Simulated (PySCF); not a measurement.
ClNa, charge -1, doublet, at the geometry of the source list (a state made from the parent by changing its charge; the spin is typed, not shown lowest), with bond 1-2 at 1.8 times its length; B3LYP/6-31G* (PySCF).

Input for PySCF:
```python
from pyscf import gto, scf, dft

mol = gto.M(
    atom='''
Na   -1.791920   -1.582620   -1.682980
Cl    0.689200    0.608700    0.647300
''',
    basis='6-31g*',
    charge=-1,
    spin=1,
    verbose=4,
)

mf = dft.UKS(mol)
mf.xc = 'b3lyp'
mf.kernel()
mo_i, mo_e, stable_i, stable_e = mf.stability(internal=True, external=False, return_status=True, nroots=6, tol=1e-6)
print('internally stable:', stable_i, ' externally stable:', stable_e)
if not stable_i:
    umf = mf.copy()
    umf.scf_summary = {}
    umf.kernel(umf.make_rdm1(mo_i, mf.mo_occ))
```

It wrote (shortened):

```
PySCF version 2.14.0

[INPUT] verbose = 4
[INPUT] num. atoms = 2
[INPUT] num. electrons = 29
[INPUT] charge = -1
[INPUT] spin (= nelec alpha-beta = 2S) = 1
[INPUT] symmetry False subgroup None
[INPUT] Mole.unit = angstrom
[INPUT] Symbol           X                Y                Z      unit          X                Y                Z       unit  Magmom
[INPUT]  1 Na    -1.791920000000  -1.582620000000  -1.682980000000 AA   -3.386238037131  -2.990718359259  -3.180371273121 Bohr   0.0
[INPUT]  2 Cl     0.689200000000   0.608700000000   0.647300000000 AA    1.302399245050   1.150276292023   1.223219720431 Bohr   0.0

nuclear repulsion = 24.4443880760597
number of shells = 16
number of NR pGTOs = 102
number of NR cGTOs = 36
basis = 6-31g*
ecp = {}

******** <class 'pyscf.dft.uks.UKS'> ********
method = UKS
initial guess = minao
damping factor = 0
level_shift factor = 0
DIIS = <class 'pyscf.scf.diis.CDIIS'>
diis_start_cycle = 1
diis_space = 8
diis_damp = 0
SCF conv_tol = 1e-09
SCF conv_tol_grad = None
SCF max_cycles = 50
direct_scf = True
direct_scf_tol = 1e-13
number electrons alpha = 15  beta = 14
XC library pyscf.dft.libxc version 7.1.2
    S. Lehtola, C. Steigemann, M. J. T. Oliveira, and M. A. L. Marques,  SoftwareX 7, 1–5 (2018)
XC functionals = b3lyp
    P. J. Stephens, F. J. Devlin, C. F. Chabalowski, and M. J. Frisch,  J. Phys. Chem. 98, 11623 (1994)
radial grids:
    Treutler-Ahlrichs [JCP 102, 346 (1995); DOI:10.1063/1.469408] (M4) radial grids

becke partition: Becke, JCP 88, 2547 (1988); DOI:10.1063/1.454033
pruning grids: <function nwchem_prune>
grids dens level: 3
symmetrized grids: False
atomic radii adjust function: <function treutler_atomic_radii_adjust>
small_rho_cutoff = 0
Set gradient conv threshold to 3.16228e-05
tot grids = 36984
init E= -622.336400178437

cycle= 1 E= -622.478775344064  delta_E= -0.142  |g|= 0.289  |ddm|= 0.581

cycle= 2 E= -620.026209802062  delta_E= 2.45  |g|=  1.5  |ddm|= 2.21
cycle= 3 E= -622.54808013018  delta_E= -2.52  |g|= 0.071  |ddm|= 1.95
cycle= 4 E= -622.552488505081  delta_E= -0.00441  |g|= 0.0159  |ddm|= 0.164
cycle= 5 E= -622.552771695133  delta_E= -0.000283  |g|= 0.00339  |ddm|= 0.0381
cycle= 6 E= -622.552787495466  delta_E= -1.58e-05  |g|= 0.000695  |ddm|= 0.00994
cycle= 7 E= -622.552788760263  delta_E= -1.26e-06  |g|= 0.000116  |ddm|= 0.00375
cycle= 8 E= -622.552788797195  delta_E= -3.69e-08  |g|= 3.46e-05  |ddm|= 0.0005
cycle= 9 E= -622.552788801137  delta_E= -3.94e-09  |g|= 7.2e-06  |ddm|= 0.000214
cycle= 10 E= -622.552788801205  delta_E= -6.79e-11  |g|= 3.26e-07  |ddm|= 2.2e-05
Extra cycle  E= -622.552788801204  delta_E= 2.27e-13  |g|= 7.95e-08  |ddm|= 1.77e-06
converged SCF energy = -622.552788801204  <S^2> = 0.75032575  2S+1 = 2.0003257
uhf_internal: lowest eigs of H = [0.12137422 0.12141017 0.13463097 0.15267117 0.15267799 0.19532907]
<class 'pyscf.dft.uks.UKS'> wavefunction is stable in the internal stability analysis
internally stable: True  externally stable: None
```
